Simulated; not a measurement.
# C4H8F2: one molecule under many settings, part 2 of 2

Gaussian basis; the settings change from run to run. Earlier steps stand in the parts before.

### Step 7. revPBE0/cc-pVTZ-DK

This run has relativity set to none, the search for lower states set to off.

File in.yaml:

```yaml
crystal:
  periodic: [false, false, false]
  atoms:
    - {symbol: C, position_ang: [-0.541498, -1.044867, -0.879613]}
    - {symbol: C, position_ang: [-0.253031, -0.125206, 0.297920]}
    - {symbol: C, position_ang: [1.182567, -0.285556, 0.750219]}
    - {symbol: F, position_ang: [1.412192, 0.453492, 1.898979]}
    - {symbol: C, position_ang: [-0.568457, 1.320073, -0.022073]}
    - {symbol: F, position_ang: [0.181756, 1.748066, -1.107698]}
    - {symbol: H, position_ang: [-1.586671, -0.965989, -1.186026]}
    - {symbol: H, position_ang: [-0.345788, -2.088461, -0.623416]}
    - {symbol: H, position_ang: [0.077694, -0.783132, -1.740087]}
    - {symbol: H, position_ang: [-0.897376, -0.401381, 1.142181]}
    - {symbol: H, position_ang: [1.876397, 0.067413, -0.018446]}
    - {symbol: H, position_ang: [1.402572, -1.332454, 0.979061]}
    - {symbol: H, position_ang: [-0.329077, 1.970846, 0.822358]}
    - {symbol: H, position_ang: [-1.624279, 1.437855, -0.284558]}
basis:
  gaussian: {orbitals: cc-pVTZ-DK}
hamiltonian: {xc: {name: revPBE0}, pseudopotentials: {relativity: none}}
scf: {lower_state_search: off}
```

Launch:

```console
$ dft run in.yaml --threads 4 --pin off --events-out ev --progress --plain --max-ram 11315MiB
```

Log:

```text
Functional definition: revPBE0
  name "revPBE0"
  cite "Zhang & Yang, Phys. Rev. Lett. 80, 890 (1998) doi:10.1103/PhysRevLett.80.890"
  cite "Adamo & Barone, J. Chem. Phys. 110, 6158 (1999) doi:10.1063/1.478522"
  cite "Perdew, Burke & Ernzerhof, Phys. Rev. Lett. 77, 3865 (1996) doi:10.1103/PhysRevLett.77.3865"
  parameter a = 0.25
  parameter kappa = 1.245
  parameter beta = 0.06672455060314922
  exchange = (1 - a)*pbe_x(kappa = kappa, mu = beta*pi^2/3) + a*exact_x
  correlation = pbe_c(beta = beta)
these checks for a lower state are left out or cut short: stability, starts, cluster_reference, orbital_swaps, neighbouring_geometries, increment
1468 factors; their error is unknown
mean field evaluation 1: about -9704.6965 eV, gradient 5.4e1 eV
mean field evaluation 2: about -9703.6552 eV, gradient 5.6e1 eV
mean field evaluation 4: about -9710.9898 eV, gradient 2.5e0 eV
mean field evaluation 8: about -9711.0014 eV, gradient 3.3e-2 eV
mean field evaluation 16: about -9710.9818 eV, gradient 7.0e-5 eV
mean field -9710.98181132 eV, -356.8719992261 hartree, gradient 2.7e-6 eV, S^2 0.000000; 0 other end points of the search recorded, 0 dependent functions left out
reference -9710.98184641 eV, -356.8720005157 hartree; 25, 25 occupied and 267, 267 virtual orbitals, 1468 factors
WARN: the results are in doubt because the basis set is contracted for relativity, which is off
Total energy: -9710.98184641 eV, -356.8720005157 hartree
In doubt: the basis set is contracted for relativity, which is off
Checks for a lower state left out: stability, starts, cluster_reference, orbital_swaps, neighbouring_geometries, increment
```

Wall time 2.4 s (4 threads of Arm Neoverse V1, shared host); peak memory 0.62 GiB.

### Step 8. CAM-B3LYP/def2-TZVPP

Changes to in.yaml since step 7:

```diff
@@ -18,4 +18,3 @@
 basis:
-  gaussian: {orbitals: cc-pVTZ-DK}
-hamiltonian: {xc: {name: revPBE0}, pseudopotentials: {relativity: none}}
-scf: {lower_state_search: off}
+  gaussian: {orbitals: def2-TZVPP}
+hamiltonian: {xc: {name: CAM-B3LYP}}
```

Same command.

Log:

```text
Functional definition: CAM-B3LYP
  name "CAM-B3LYP"
  cite "Yanai, Tew & Handy, Chem. Phys. Lett. 393, 51 (2004) doi:10.1016/j.cplett.2004.06.011"
  cite "Iikura, Tsuneda, Yanai & Hirao, J. Chem. Phys. 115, 3540 (2001) doi:10.1063/1.1383587"
  cite "Becke, Phys. Rev. A 38, 3098 (1988) doi:10.1103/PhysRevA.38.3098"
  cite "Lee, Yang & Parr, Phys. Rev. B 37, 785 (1988) doi:10.1103/PhysRevB.37.785"
  cite "Vosko, Wilk & Nusair, Can. J. Phys. 58, 1200 (1980) doi:10.1139/p80-159"
  parameter alpha = 0.19
  parameter beta = 0.46
  parameter omega = 0.33/bohr
  parameter ac = 0.81
  # Exact exchange under (alpha + beta erf(omega r))/r, Becke's under what is left of 1/r.
  exchange = (1 - alpha - beta)*b88_x + beta*b88_x_sr(omega) + alpha*exact_x + beta*exact_x_lr(omega)
  correlation = (1 - ac)*vwn5_c + ac*lyp_c
1504 factors; their error is unknown
378 factors; integrals over basis functions are off by at most 8.1e-6 eV
mean field evaluation 1: about -9707.2047 eV, gradient 5.2e1 eV
mean field evaluation 2: about -9708.4966 eV, gradient 4.7e1 eV
mean field evaluation 4: about -9712.8073 eV, gradient 2.1e0 eV
mean field evaluation 8: about -9712.8155 eV, gradient 2.6e-2 eV
mean field evaluation 16: about -9712.7984 eV, gradient 1.4e-4 eV
mean field -9712.79842389 eV, -356.9387585067 hartree, gradient 2.6e-5 eV, S^2 0.000000; 0 other end points of the search recorded, 0 dependent functions left out
reference -9712.79855715 eV, -356.9387634039 hartree; 25, 25 occupied and 273, 273 virtual orbitals, 1504 factors
Total energy: -9712.79855715 eV, -356.9387634039 hartree
```

Run time: 4.1 s. Hardware: 4 threads of Arm Neoverse V1, shared host; peak memory 0.75 GiB.

### Step 9. HSE06/x2c-TZVPPall

Options: the search for lower states set to light.

Changes to in.yaml since step 8:

```diff
@@ -18,3 +18,5 @@
 basis:
-  gaussian: {orbitals: def2-TZVPP}
-hamiltonian: {xc: {name: CAM-B3LYP}}
+  gaussian: {orbitals: x2c-TZVPPall}
+hamiltonian: {xc: {name: HSE06}}
+scf: {lower_state_search: light}
+output: {forces: true}
```

Same command.

Log:

```text
Functional definition: HSE06
  name "HSE06"
  cite "Heyd, Scuseria & Ernzerhof, J. Chem. Phys. 118, 8207 (2003) doi:10.1063/1.1564060"
  cite "Krukau, Vydrov, Izmaylov & Scuseria, J. Chem. Phys. 125, 224106 (2006) doi:10.1063/1.2404663"
  cite "Heyd & Scuseria, J. Chem. Phys. 120, 7274 (2004) doi:10.1063/1.1668634"
  cite "Ernzerhof & Perdew, J. Chem. Phys. 109, 3313 (1998) doi:10.1063/1.476928"
  cite "Perdew, Burke & Ernzerhof, Phys. Rev. Lett. 77, 3865 (1996) doi:10.1103/PhysRevLett.77.3865"
  parent pbe
  parameter a = 0.25
  parameter omega = 0.11/bohr
  # The whole range is PBE's own exchange, as in plane waves. The composition of these papers is wPBEh.
  exchange = pbe_x - a*pbe_x_sr(omega) + a*exact_x_sr(omega)
  correlation = pbe_c
1504 factors; their error is unknown
115 factors; integrals over basis functions are off by at most 2.8e-7 eV
mean field evaluation 1: about -9703.5760 eV, gradient 6.1e1 eV
mean field evaluation 2: about -9699.5876 eV, gradient 7.1e1 eV
mean field evaluation 4: about -9711.8893 eV, gradient 3.9e0 eV
mean field evaluation 8: about -9711.9111 eV, gradient 4.5e-2 eV
mean field evaluation 16: about -9711.9081 eV, gradient 1.6e-4 eV
mean field -9711.90809575 eV, -356.9060395511 hartree, gradient 9.7e-6 eV, S^2 0.000000; 0 other end points of the search recorded, 0 dependent functions left out
the calculation of the forces begins
reference -9711.90813639 eV, -356.9060410444 hartree; 25, 25 occupied and 273, 273 virtual orbitals, 1504 factors
Total energy: -9711.90813639 eV, -356.9060410444 hartree
Relativity: scalar
Atom 0 at    -0.541498    -1.044867    -0.879613 Å, force    -0.007708    -0.022932    -0.022473 eV/Å
Atom 1 at    -0.253031    -0.125206     0.297920 Å, force    -0.018449    -0.006665     0.023034 eV/Å
Atom 2 at     1.182567    -0.285556     0.750219 Å, force     0.023084    -0.015554    -0.004250 eV/Å
Atom 3 at     1.412192     0.453492     1.898979 Å, force     0.007310    -0.005035     0.003236 eV/Å
Atom 4 at    -0.568457     1.320073    -0.022073 Å, force    -0.016069     0.020465     0.005992 eV/Å
Atom 5 at     0.181756     1.748066    -1.107698 Å, force    -0.007873     0.009607     0.002878 eV/Å
Atom 6 at    -1.586671    -0.965989    -1.186026 Å, force     0.018884    -0.003374     0.003533 eV/Å
Atom 7 at    -0.345788    -2.088461    -0.623416 Å, force    -0.004108     0.018182    -0.006714 eV/Å
Atom 8 at     0.077694    -0.783132    -1.740087 Å, force    -0.014421    -0.007516     0.015115 eV/Å
Atom 9 at    -0.897376    -0.401381     1.142181 Å, force     0.013128     0.005478    -0.018660 eV/Å
Atom 10 at     1.876397     0.067413    -0.018446 Å, force    -0.011670    -0.008194     0.020783 eV/Å
Atom 11 at     1.402572    -1.332454     0.979061 Å, force    -0.000314     0.024109    -0.004658 eV/Å
Atom 12 at    -0.329077     1.970846     0.822358 Å, force    -0.005915    -0.010432    -0.022430 eV/Å
Atom 13 at    -1.624279     1.437855    -0.284558 Å, force     0.024119     0.001862     0.004613 eV/Å
Dipole moment:    -0.284174    -0.334781    -0.036540 e Å
```

Wall time 7 s (4 threads of Arm Neoverse V1, shared host); peak memory 1 GiB.

Largest force 0.033 eV/Å, dipole 2.12 D.

### Step 10. B2GP-PLYP/ANO-RCC-VTZP

This run has a point charge of 0.50 e beside it, the search for lower states set to full.

Changes to in.yaml since step 9:

```diff
@@ -18,5 +18,5 @@
 basis:
-  gaussian: {orbitals: x2c-TZVPPall}
-hamiltonian: {xc: {name: HSE06}}
-scf: {lower_state_search: light}
+  gaussian: {orbitals: ANO-RCC-VTZP, point_charges: [{charge: 0.50, position_ang: [5.281, -0.619, -0.085]}]}
+hamiltonian: {xc: {name: B2GP-PLYP}}
+scf: {lower_state_search: full}
 output: {forces: true}
```

Same command.

Log:

```text
Functional definition: B2GP-PLYP
  name "B2GP-PLYP"
  cite "Karton, Tarnopolsky, Lamère, Schatz & Martin, J. Phys. Chem. A 112, 12868 (2008) doi:10.1021/jp801805p"
  cite "Becke, Phys. Rev. A 38, 3098 (1988) doi:10.1103/PhysRevA.38.3098"
  cite "Lee, Yang & Parr, Phys. Rev. B 37, 785 (1988) doi:10.1103/PhysRevB.37.785"
  parameter a = 0.65
  parameter c = 0.36
  exchange = (1 - a)*b88_x + a*exact_x
  correlation = (1 - c)*lyp_c + c*(mp2_os + mp2_ss)
1678 factors; integrals over basis functions are off by at most 1.0e-3 eV
mean field evaluation 1: about -9696.7096 eV, gradient 4.3e1 eV
mean field evaluation 2: about -9697.3252 eV, gradient 4.3e1 eV
mean field evaluation 4: about -9701.2344 eV, gradient 3.7e0 eV
mean field evaluation 8: about -9701.2709 eV, gradient 6.2e-1 eV
mean field evaluation 16: about -9701.2714 eV, gradient 1.7e-4 eV
mean field -9701.27142391 eV, -356.5151490709 hartree, gradient 3.3e-6 eV, S^2 0.000000; 0 other end points of the search recorded, 0 dependent functions left out
6 core orbitals not correlated: weight in the atoms' cores, before any rotation towards them, 1.000 or more for the frozen orbitals, at most 0.000 for the correlated occupied ones
reference -9701.27158407 eV, -356.5151549565 hartree; 19, 19 occupied and 267, 267 virtual orbitals, 1678 factors
second order -37.20897287 eV of doubles, -0.00000000 eV of singles
the calculation of the forces begins
Total energy: -9714.66681430 eV, -357.0074205879 hartree
Relativity: scalar
Atom 0 at    -0.541498    -1.044867    -0.879613 Å, force    -0.022711    -0.156634    -0.197491 eV/Å
Atom 1 at    -0.253031    -0.125206     0.297920 Å, force    -0.134358    -0.046632     0.146345 eV/Å
Atom 2 at     1.182567    -0.285556     0.750219 Å, force     0.031356    -0.272416    -0.197234 eV/Å
Atom 3 at     1.412192     0.453492     1.898979 Å, force     0.132866     0.078136     0.119718 eV/Å
Atom 4 at    -0.568457     1.320073    -0.022073 Å, force    -0.328858     0.133921     0.318842 eV/Å
Atom 5 at     0.181756     1.748066    -1.107698 Å, force     0.161901     0.030670    -0.149538 eV/Å
Atom 6 at    -1.586671    -0.965989    -1.186026 Å, force     0.179749    -0.010521     0.054268 eV/Å
Atom 7 at    -0.345788    -2.088461    -0.623416 Å, force    -0.045999     0.148646    -0.032487 eV/Å
Atom 8 at     0.077694    -0.783132    -1.740087 Å, force    -0.103468    -0.031135     0.112459 eV/Å
Atom 9 at    -0.897376    -0.401381     1.142181 Å, force     0.132725     0.042421    -0.131645 eV/Å
Atom 10 at     1.876397     0.067413    -0.018446 Å, force    -0.122617     0.012853     0.083576 eV/Å
Atom 11 at     1.402572    -1.332454     0.979061 Å, force    -0.058806     0.171436    -0.004155 eV/Å
Atom 12 at    -0.329077     1.970846     0.822358 Å, force    -0.048640    -0.099943    -0.182787 eV/Å
Atom 13 at    -1.624279     1.437855    -0.284558 Å, force     0.227537    -0.023238     0.044483 eV/Å
Dipole moment:    -0.431845    -0.340647    -0.034470 e Å
```

Run time: 48 s. Hardware: 4 threads of Arm Neoverse V1, shared host; peak memory 1.4 GiB.

Largest force 0.477 eV/Å, dipole 2.65 D.

### Step 11. The runs in one table

```
                 level  charge  multiplicity               geometry  functions  energy (eV)    time
   r2SCAN50/cc-pVTZ-DK       1             2                 shaken        292    -9703.407    31 s
          SVWN5/STO-3G      -1             2                 shaken         38    -9490.391  0.85 s
         BHLYP/cc-pVTZ       0             1                relaxed        292    -9711.502   3.4 s
         PBE/6-31++G**       0             1                relaxed        162    -9701.813   2.1 s
      RPBE/def2-mTZVPP       0             1                relaxed        164    -9715.425   2.8 s
    revPBE0/cc-pVTZ-DK       0             1                relaxed        292    -9710.982   2.4 s
  CAM-B3LYP/def2-TZVPP       0             1                relaxed        298    -9712.799   4.1 s
    HSE06/x2c-TZVPPall       0             1                relaxed        298    -9711.908     7 s
B2GP-PLYP/ANO-RCC-VTZP       0             1  relaxed, point charge        292    -9714.667    48 s
```

### Step 12. Results

What follows sums up all 2 parts.

```
                                         quantity                         value
                                             runs                             9
                                         quickest          SVWN5/STO-3G, 0.85 s
                                          slowest  B2GP-PLYP/ANO-RCC-VTZP, 48 s
spread of total energies, same state and geometry                       13.6 eV
                  dipole, same state and geometry                2.05 to 2.12 D
```

B2GP-PLYP/ANO-RCC-VTZP took 56 times as long as SVWN5/STO-3G. The jobs differ in tasks and options as well as level. The totals spread over 14 eV; they can't be compared across methods or bases. At the PBE0-D4/def2-TZVP geometry and in the same state, the sound runs without point charges leave forces up to 1.14 eV/Å (RPBE/def2-mTZVPP).
